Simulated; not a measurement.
**SiH4 (singlet): correlated methods under varied settings at distance Si1–H5 = 2.403 Å**

What do other methods and options give for SiH4 (singlet) at this geometry, and how long do they take?

The runs use an electronic-structure code, Gaussian basis; the settings change from run to run.

18 further runs of the same task are left out: 2 for a mislabelled method, 12 that didn't finish, 4 set aside as unsound or not needed.

## 1. The system

The geometry derives from a PBE0/def2-TZVP stationary point (not a proven minimum). One bond is set to the value named and the two fragments are kept rigid.

5 atoms, charge 0, spin multiplicity 1.

Atoms are counted from 1 here; the program's logs count them from 0.

Bond lengths: Si1–H2 1.485 Å, Si1–H3 1.485 Å, Si1–H4 1.485 Å. Angles: H2–Si1–H3 109.5°, H2–Si1–H4 109.5°, H3–Si1–H4 109.5°.

## 2. CCSD(T)/cc-pVDZ

in.yaml reads:

```yaml
crystal:
  periodic: [false, false, false]
  atoms:
    - {symbol: Si, position_ang: [-0.016665, 0.016693, 0.016562]}
    - {symbol: H, position_ang: [0.839185, 0.875438, 0.873393]}
    - {symbol: H, position_ang: [-0.876217, -0.837731, 0.874008]}
    - {symbol: H, position_ang: [-0.871395, 0.872228, -0.844587]}
    - {symbol: H, position_ang: [1.372793, -1.375071, -1.364310]}
basis:
  gaussian: {orbitals: cc-pVDZ}
magnetization: {spin_polarized: true, initial_magnetization: 0}
hamiltonian: {xc: {name: PBE0}}
correlation: {method: ccsd_t, electrons: outside_noble_gas}
scf: {lower_state_search: off}
```

Launch:

```console
$ dft run in.yaml --threads 1 --pin off --events-out ev --progress --plain --max-ram 2393MiB
```

Output, shortened:

```text
Functional definition: PBE0
  name "PBE0"
  cite "Adamo & Barone, J. Chem. Phys. 110, 6158 (1999) doi:10.1063/1.478522"
  cite "Perdew, Burke & Ernzerhof, Phys. Rev. Lett. 77, 3865 (1996) doi:10.1103/PhysRevLett.77.3865"
  parent pbe
[...]
353 factors; integrals over basis functions are off by at most 1.2e-3 eV
[...]
mean field -7936.17814292 eV, -291.6491674176 hartree, gradient 1.4e-6 eV, S^2 0.000000; 0 other end points of the search recorded, 0 dependent functions left out
5 core orbitals not correlated: weight in the atoms' cores, before any rotation towards them, 1.000 or more for the frozen orbitals, at most 0.000 for the correlated occupied ones
reference -7922.02967303 eV, -291.1292207393 hartree; 4, 4 occupied and 29, 29 virtual orbitals, 353 factors
second order -3.50600364 eV of doubles, -0.16502890 eV of singles
cycle   1  -4.25641632 eV  change   -5.9e-1 eV  update   7.5e-2
[...]
cycle   9  -4.58589539 eV  change    1.9e-6 eV  update   2.9e-6
perturbative correction -0.12761262 eV, -0.0046896772 hartree
Total energy: -7926.74318104 eV, -291.3024389636 hartree
Checks for a lower state left out: stability, starts, cluster_reference, orbital_swaps, neighbouring_geometries, increment
```

Run time: 0.57 s. Hardware: 1 thread of Intel Xeon 6975P-C, shared host.

From the report: ⟨S²⟩ of the determinant 0.000 (pure singlet: 0.00); correlation -4.7135 eV; T1 0.014; largest double amplitude 0.23. The orbitals are Kohn-Sham ones, so correlation energy and T1 don't compare with those on Hartree-Fock orbitals.

## 3. NEVPT2(18,10)/STO-3G

Changes to in.yaml since step 2:

```diff
@@ -9,6 +9,4 @@
 basis:
-  gaussian: {orbitals: cc-pVDZ}
-magnetization: {spin_polarized: true, initial_magnetization: 0}
-hamiltonian: {xc: {name: PBE0}}
-correlation: {method: ccsd_t, electrons: outside_noble_gas}
-scf: {lower_state_search: off}
+  gaussian: {orbitals: STO-3G}
+correlation: {method: sc_nevpt2, electrons: all, active_space: {window: {electrons: 18, orbitals: 10}}}
+scf: {lower_state_search: light}
```

Launched as before.

Output:

```text
Functional definition: HF
  name "HF"
  cite "Fock, Z. Phys. 61, 126 (1930) doi:10.1007/BF01340294"
  parent pbe
  exchange = exact_x
  correlation = 0
141 factors; integrals over basis functions are off by at most 3.2e-5 eV
mean field evaluation 1: about -7827.7093 eV, gradient 1.3e1 eV
mean field evaluation 2: about -7827.7118 eV, gradient 1.3e1 eV
mean field evaluation 4: about -7829.0978 eV, gradient 6.8e-1 eV
mean field evaluation 8: about -7829.0990 eV, gradient 3.0e-6 eV
mean field -7829.09898062 eV, -287.7140807838 hartree, gradient 3.4e-7 eV, S^2 0.000000; 0 other end points of the search recorded, 0 dependent functions left out; unrestricted orbitals would lower it
reference -7829.09898062 eV, -287.7140807838 hartree; 9, 9 occupied and 4, 4 virtual orbitals, 141 factors
state -7831.15171580 eV, -287.7895174105 hartree
state -7831.15171580 eV, -287.7895174105 hartree; corrected -7831.67617129 eV, -287.8087907943 hartree
Total energy: -7831.67617129 eV, -287.8087907943 hartree
```

Wall time 0.12 s (1 thread of Intel Xeon 6975P-C, shared host).

From the report: 68 determinants; active occupations 2.00, 2.00, 2.00, 2.00, 2.00, 2.00, 2.00, 2.00, 1.72, 0.28.

## 4. CCSD on RHF/6-31++G**

Changes to in.yaml since step 3:

```diff
@@ -9,4 +9,4 @@
 basis:
-  gaussian: {orbitals: STO-3G}
-correlation: {method: sc_nevpt2, electrons: all, active_space: {window: {electrons: 18, orbitals: 10}}}
-scf: {lower_state_search: light}
+  gaussian: {orbitals: "6-31++G**"}
+magnetization: {spin_polarized: false}
+correlation: {method: ccsd, electrons: all}
```

Launched as before.

Output, shortened:

```text
Functional definition: HF
  name "HF"
  cite "Fock, Z. Phys. 61, 126 (1930) doi:10.1007/BF01340294"
  parent pbe
[...]
415 factors; integrals over basis functions are off by at most 1.0e-3 eV
[...]
mean field -7921.90334145 eV, -291.1245781392 hartree, gradient 1.5e-6 eV, S^2 0.000000; 0 other end points of the search recorded, 0 dependent functions left out; unrestricted orbitals would lower it
reference -7921.90334145 eV, -291.1245781392 hartree; 9, 9 occupied and 38, 38 virtual orbitals, 415 factors
second order -3.41919419 eV of doubles, -0.00000000 eV of singles
cycle   1  -4.01096133 eV  change   -5.9e-1 eV  update   8.1e-2
[...]
cycle   9  -4.39110271 eV  change    1.7e-5 eV  update   6.6e-6
Total energy: -7926.29444416 eV, -291.2859481874 hartree
```

Wall time 0.42 s (1 thread of Intel Xeon 6975P-C, shared host).

From the report: correlation -4.3911 eV; T1 0.016; largest double amplitude 0.15.

## 5. CISDTQ/STO-3G

Changes to in.yaml since step 4:

```diff
@@ -9,4 +9,5 @@
 basis:
-  gaussian: {orbitals: "6-31++G**"}
-magnetization: {spin_polarized: false}
-correlation: {method: ccsd, electrons: all}
+  gaussian: {orbitals: STO-3G}
+hamiltonian: {pseudopotentials: {relativity: none}}
+correlation: {active_space: {ras: {orbitals: [9, 0, 4], electrons: 18, max_holes: 4, max_particles: 4}, fixed_orbitals: true}}
+output: {forces: true}
```

The command is unchanged.

Output, shortened:

```text
Functional definition: HF
  name "HF"
  cite "Fock, Z. Phys. 61, 126 (1930) doi:10.1007/BF01340294"
  parent pbe
[...]
141 factors; integrals over basis functions are off by at most 3.2e-5 eV
[...]
mean field -7829.09898062 eV, -287.7140807838 hartree, gradient 3.4e-7 eV, S^2 0.000000; 0 other end points of the search recorded, 0 dependent functions left out
reference -7829.09898062 eV, -287.7140807838 hartree; 9, 9 occupied and 4, 4 virtual orbitals, 141 factors
state -7832.73364218 eV, -287.8476521326 hartree
[...]
Total energy: -7832.73364218 eV, -287.8476521326 hartree
Atom 0 at    -0.016665     0.016693     0.016562 Å, force     1.471547    -1.473989    -1.462440 eV/Å
Atom 1 at     0.839185     0.875438     0.873393 Å, force    -0.484782    -0.465501    -0.464522 eV/Å
Atom 2 at    -0.876217    -0.837731     0.874008 Å, force     0.465965     0.484009    -0.464862 eV/Å
Atom 3 at    -0.871395     0.872228    -0.844587 Å, force     0.463286    -0.463715     0.487648 eV/Å
Atom 4 at     1.372793    -1.375071    -1.364310 Å, force    -1.916016     1.919196     1.904176 eV/Å
Dipole moment:    -0.005676     0.005685     0.005640 e Å
```

It took 0.3 s on 1 thread of Intel Xeon 6975P-C, shared host.

From the report: 44,637 determinants.

## 6. BCCD on RHF/def2-TZVP

Changes to in.yaml since step 5:

```diff
@@ -9,5 +9,5 @@
 basis:
-  gaussian: {orbitals: STO-3G}
-hamiltonian: {pseudopotentials: {relativity: none}}
-correlation: {active_space: {ras: {orbitals: [9, 0, 4], electrons: 18, max_holes: 4, max_particles: 4}, fixed_orbitals: true}}
+  gaussian: {orbitals: def2-TZVP}
+magnetization: {spin_polarized: false}
+correlation: {method: bccd, electrons: all, diis_vectors: 2}
 output: {forces: true}
```

Launched as before.

Output, shortened:

```text
Functional definition: HF
  name "HF"
  cite "Fock, Z. Phys. 61, 126 (1930) doi:10.1007/BF01340294"
  parent pbe
[...]
414 factors; integrals over basis functions are off by at most 1.1e-3 eV
[...]
mean field -7922.64046975 eV, -291.1516671049 hartree, gradient 1.0e-6 eV, S^2 0.000000; 0 other end points of the search recorded, 0 dependent functions left out; unrestricted orbitals would lower it
reference -7922.64046975 eV, -291.1516671049 hartree; 9, 9 occupied and 52, 52 virtual orbitals, 414 factors
second order -6.49773952 eV of doubles, -0.00000000 eV of singles
cycle   1  -7.19186722 eV  change   -6.9e-1 eV  update   8.5e-2
[...]
cycle  12  -7.57072029 eV  change   -2.1e-6 eV  update   5.9e-6
[...]
Total energy: -7930.21119005 eV, -291.4298859441 hartree
Atom 0 at    -0.016665     0.016693     0.016562 Å, force     1.162009    -1.163937    -1.154817 eV/Å
Atom 1 at     0.839185     0.875438     0.873393 Å, force     0.021741    -0.216765    -0.215615 eV/Å
Atom 2 at    -0.876217    -0.837731     0.874008 Å, force     0.216659    -0.022101    -0.215684 eV/Å
Atom 3 at    -0.871395     0.872228    -0.844587 Å, force     0.216106    -0.216395    -0.020409 eV/Å
Atom 4 at     1.372793    -1.375071    -1.364310 Å, force    -1.616514     1.619197     1.606525 eV/Å
Dipole moment:    -0.129613     0.129829     0.128812 e Å
```

Run time: 2.6 s. Hardware: 1 thread of Intel Xeon 6975P-C, shared host.

From the report: correlation -7.5707 eV; largest double amplitude 0.20.

## 7. BCCD(T)/cc-pVDZ

Changes to in.yaml since step 6:

```diff
@@ -9,5 +9,5 @@
 basis:
-  gaussian: {orbitals: def2-TZVP}
-magnetization: {spin_polarized: false}
-correlation: {method: bccd, electrons: all, diis_vectors: 2}
-output: {forces: true}
+  gaussian: {orbitals: cc-pVDZ}
+magnetization: {spin_polarized: true, initial_magnetization: 0}
+hamiltonian: {xc: {name: PBE0}, pseudopotentials: {relativity: scalar}}
+correlation: {method: bccd_t, electrons: outside_noble_gas}
```

The command is unchanged.

Output, shortened:

```text
Functional definition: PBE0
  name "PBE0"
  cite "Adamo & Barone, J. Chem. Phys. 110, 6158 (1999) doi:10.1063/1.478522"
  cite "Perdew, Burke & Ernzerhof, Phys. Rev. Lett. 77, 3865 (1996) doi:10.1103/PhysRevLett.77.3865"
  parent pbe
[...]
353 factors; integrals over basis functions are off by at most 1.2e-3 eV
[...]
mean field -7950.92059270 eV, -292.1909424542 hartree, gradient 1.5e-6 eV, S^2 0.000000; 2 other end points of the search recorded, 0 dependent functions left out
5 core orbitals not correlated: weight in the atoms' cores, before any rotation towards them, 1.000 or more for the frozen orbitals, at most 0.000 for the correlated occupied ones
reference -7936.77938967 eV, -291.6712628280 hartree; 4, 4 occupied and 29, 29 virtual orbitals, 353 factors
second order -3.50969147 eV of doubles, -0.16568576 eV of singles
cycle   1  -4.25572003 eV  change   -5.9e-1 eV  update   7.9e-2
[...]
cycle   9  -4.59586651 eV  change   -3.3e-6 eV  update   7.8e-6
perturbative correction -0.12121556 eV, -0.0044545897 hartree
Total energy: -7941.49647174 eV, -291.8446123970 hartree
Relativity: scalar
```

Run time: 1.4 s. Hardware: 1 thread of Intel Xeon 6975P-C, shared host.

From the report: ⟨S²⟩ of the determinant 0.000 (pure singlet: 0.00); correlation -4.7171 eV; largest double amplitude 0.23.

## 8. NEVPT4(SD)(2,7)/def2-mTZVP

Changes to in.yaml since step 7:

```diff
@@ -9,5 +9,3 @@
 basis:
-  gaussian: {orbitals: cc-pVDZ}
-magnetization: {spin_polarized: true, initial_magnetization: 0}
-hamiltonian: {xc: {name: PBE0}, pseudopotentials: {relativity: scalar}}
-correlation: {method: bccd_t, electrons: outside_noble_gas}
+  gaussian: {orbitals: def2-mTZVP}
+correlation: {method: fic_nevpt4_sd, electrons: outside_noble_gas, active_space: {window: {electrons: 2, orbitals: 7}}}
```

The command is unchanged.

Output:

```text
Functional definition: HF
  name "HF"
  cite "Fock, Z. Phys. 61, 126 (1930) doi:10.1007/BF01340294"
  parent pbe
  exchange = exact_x
  correlation = 0
329 factors; integrals over basis functions are off by at most 7.4e-4 eV
mean field evaluation 1: about -7921.6227 eV, gradient 9.6e0 eV
mean field evaluation 2: about -7921.6224 eV, gradient 9.6e0 eV
mean field evaluation 4: about -7922.1831 eV, gradient 5.4e-1 eV
mean field evaluation 8: about -7922.1843 eV, gradient 4.2e-7 eV
mean field -7922.18426963 eV, -291.1349020596 hartree, gradient 2.9e-6 eV, S^2 0.000000; 0 other end points of the search recorded, 0 dependent functions left out; unrestricted orbitals would lower it
reference -7922.18426963 eV, -291.1349020596 hartree; 9, 9 occupied and 25, 25 virtual orbitals, 329 factors
state -7923.31106344 eV, -291.1763109683 hartree
state -7923.31106344 eV, -291.1763109683 hartree; corrected -7925.69300138 eV, -291.2638455731 hartree
WARN: 1 active orbitals are nearly empty or full. The corrections depend on them more than the energy does, and are more stable in an active space without them
Total energy: -7925.69300138 eV, -291.2638455731 hartree
```

It took 2 s on 1 thread of Intel Xeon 6975P-C, shared host.

From the report: 37 determinants; active occupations 1.84, 0.16, 0.00, 0.00, 0.00, 0.00, 0.00. The report marks this result as in doubt.

## 9. BCCD on UHF/6-31G*

Changes to in.yaml since step 8:

```diff
@@ -9,3 +9,5 @@
 basis:
-  gaussian: {orbitals: def2-mTZVP}
-correlation: {method: fic_nevpt4_sd, electrons: outside_noble_gas, active_space: {window: {electrons: 2, orbitals: 7}}}
+  gaussian: {orbitals: "6-31G*"}
+magnetization: {spin_polarized: true, initial_magnetization: 0}
+correlation: {method: bccd, electrons: all}
+output: {forces: true}
```

Launched as before.

Output, shortened:

```text
Functional definition: HF
  name "HF"
  cite "Fock, Z. Phys. 61, 126 (1930) doi:10.1007/BF01340294"
  parent pbe
[...]
293 factors; integrals over basis functions are off by at most 7.3e-4 eV
[...]
mean field -7921.97362559 eV, -291.1271610338 hartree, gradient 3.1e-6 eV, S^2 0.492242; 4 other end points of the search recorded, 0 dependent functions left out
reference -7921.97362559 eV, -291.1271610338 hartree; 9, 9 occupied and 18, 18 virtual orbitals, 293 factors
second order -2.32203301 eV of doubles, -0.00000000 eV of singles
cycle   1  -2.81750676 eV  change   -5.0e-1 eV  update   7.0e-2
[...]
cycle  16  -3.47363297 eV  change    5.3e-6 eV  update   1.4e-6
[...]
Total energy: -7925.44725855 eV, -291.2548146908 hartree
Atom 0 at    -0.016665     0.016693     0.016562 Å, force     1.169862    -1.171803    -1.162621 eV/Å
Atom 1 at     0.839185     0.875438     0.873393 Å, force     0.175515    -0.055706    -0.054934 eV/Å
Atom 2 at    -0.876217    -0.837731     0.874008 Å, force     0.055458    -0.175607    -0.054891 eV/Å
Atom 3 at    -0.871395     0.872228    -0.844587 Å, force     0.055790    -0.055926    -0.175177 eV/Å
Atom 4 at     1.372793    -1.375071    -1.364310 Å, force    -1.456624     1.459042     1.447623 eV/Å
Dipole moment:    -0.111617     0.111803     0.110928 e Å
```

Wall time 1.1 s (1 thread of Intel Xeon 6975P-C, shared host).

From the report: ⟨S²⟩ of the determinant 0.492 (pure singlet: 0.00); correlation -3.4736 eV; largest double amplitude 0.25.

## 10. NEVPT4(SD)(16,8)/6-31G*

Changes to in.yaml since step 9:

```diff
@@ -10,4 +10,4 @@
   gaussian: {orbitals: "6-31G*"}
-magnetization: {spin_polarized: true, initial_magnetization: 0}
-correlation: {method: bccd, electrons: all}
-output: {forces: true}
+correlation: {method: fic_nevpt4_sd, electrons: all, active_space: {window: {electrons: 16, orbitals: 8}}}
+accuracy: high
+scf: {lower_state_search: full}
```

Launched as before.

Output:

```text
Functional definition: HF
  name "HF"
  cite "Fock, Z. Phys. 61, 126 (1930) doi:10.1007/BF01340294"
  parent pbe
  exchange = exact_x
  correlation = 0
550 factors; integrals over basis functions are off by at most 3.9e-9 eV
mean field evaluation 1: about -7921.2242 eV, gradient 9.1e0 eV
mean field evaluation 2: about -7921.2263 eV, gradient 9.1e0 eV
mean field evaluation 4: about -7921.7090 eV, gradient 5.1e-1 eV
mean field evaluation 8: about -7921.7101 eV, gradient 1.5e-4 eV
mean field -7921.71012900 eV, -291.1174777129 hartree, gradient 1.5e-8 eV, S^2 0.000000; 0 other end points of the search recorded, 0 dependent functions left out; unrestricted orbitals would lower it
reference -7921.71012900 eV, -291.1174777129 hartree; 9, 9 occupied and 18, 18 virtual orbitals, 550 factors
state -7921.71012900 eV, -291.1174777129 hartree
state -7921.71012900 eV, -291.1174777129 hartree; corrected -7925.09376538 eV, -291.2418240562 hartree
WARN: 8 active orbitals are nearly empty or full. The corrections depend on them more than the energy does, and are more stable in an active space without them
Total energy: -7925.09376538 eV, -291.2418240562 hartree
```

It took 0.78 s on 1 thread of Intel Xeon 6975P-C, shared host.

From the report: 1 determinant; active occupations 2.00, 2.00, 2.00, 2.00, 2.00, 2.00, 2.00, 2.00. The report marks this result as in doubt.

## 11. All runs side by side

 † marks a result that the program doubts.

```tsv
level	correlated	functions	energy (eV)	time
CCSD(T)/cc-pVDZ (on PBE0 orbitals)	outside noble gas	38	-7926.7432	0.57 s
NEVPT2(18,10)/STO-3G	all	13	-7831.6762	0.12 s
CCSD on RHF/6-31++G**	all	47	-7926.2944	0.42 s
CISDTQ/STO-3G	all	13	-7832.7336	0.3 s
BCCD on RHF/def2-TZVP	all	61	-7930.2112	2.6 s
BCCD(T)/cc-pVDZ (on PBE0 orbitals, relativity set)	outside noble gas	38	-7941.4965	1.4 s
NEVPT4(SD)(2,7)/def2-mTZVP †	outside noble gas	34	-7925.6930	2 s
BCCD on UHF/6-31G*	all	27	-7925.4473	1.1 s
NEVPT4(SD)(16,8)/6-31G* †	all	27	-7925.0938	0.78 s
```

## 12. Summary of results

| quantity | value |
| --- | --- |
| runs | 9 |
| quickest | NEVPT2(18,10)/STO-3G, 0.12 s |
| slowest | BCCD on RHF/def2-TZVP, 2.6 s |

Total energies in different bases, with other cores or another treatment of relativity can't be set against each other. BCCD on RHF/def2-TZVP took 21 times as long as NEVPT2(18,10)/STO-3G; the jobs differ in more than the method.
